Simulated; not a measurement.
Ag (fcc (Cu type)): measured values beside static-lattice DFT from the program (plane waves, PAW), each functional on its own relaxed cell.

Basis and source of the measured values:
- a, V: static lattice; 0 K; static lattice: zero-point anharmonic expansion removed; as given in Daniel Mejia-Rodriguez, S. B. Trickey, Physical review. B. (2018), arXiv:1807.09216
- B₀: static lattice; 0 K; corrected for temperature and zero-point phonon effects; as given in H. Levämäki, M. P. J. Punkkinen, K. Kokko et al., Physical Review B (2014), arXiv:1402.3671
- C11, C12, C44: 0 K or low temperature; 0 K; low-temperature values given for 0 K; zero-point effects included; as given in Changle Li, Song Lu, Levente Vitos, Scripta Materialia (2021), arXiv:2102.01972

```
quantity     measured    LDA    PBE  PBEsol  r²SCAN
-----------  --------  -----  -----  ------  ------
a (Å)           4.062  4.002  4.148   4.053       ?
V (Å³/atom)     16.76  16.03  17.85   16.65       ?
B₀ (GPa)          110    138   90.1     118       ?
C11 (GPa)         131    167      –     144       ?
C12 (GPa)        97.3    125      –     107       ?
C44 (GPa)        51.1   59.7      –    51.4       ?
```

Task: What belongs in the gaps?

Result: 
- a (Å), r²SCAN: 4.105
- V (Å³/atom), r²SCAN: 17.29
- B₀ (GPa), r²SCAN: 102
- C11 (GPa), r²SCAN: 122
- C12 (GPa), r²SCAN: 93.1
- C44 (GPa), r²SCAN: 42.2

Errors where the measurement is reduced to the static lattice: a: LDA -1.5 %, PBE 2.1 %, PBEsol -0.2 %, r²SCAN 1.1 %; V: LDA -4.3 %, PBE 6.5 %, PBEsol -0.6 %, r²SCAN 3.2 %; B₀: LDA 25.4 %, PBE -18.1 %, PBEsol 7.3 %, r²SCAN -7.3 %.

Where the basis is not the static lattice, differences also hold thermal and zero-point effects, which the calculations leave out.

All cells were relaxed under the symmetry of their starts (and spin orders); stability against distortions was not tested throughout. Named crystals with no word on spin ran without spin polarisation. Spin–orbit coupling is left out wherever it is not named.

Potentials: the earlier of the program's two PAW sets. The files were generated under PBE; for other functionals the program regenerates the frozen cores, and for LDA and PBEsol the local potential too.

The program is a plane-wave DFT code.
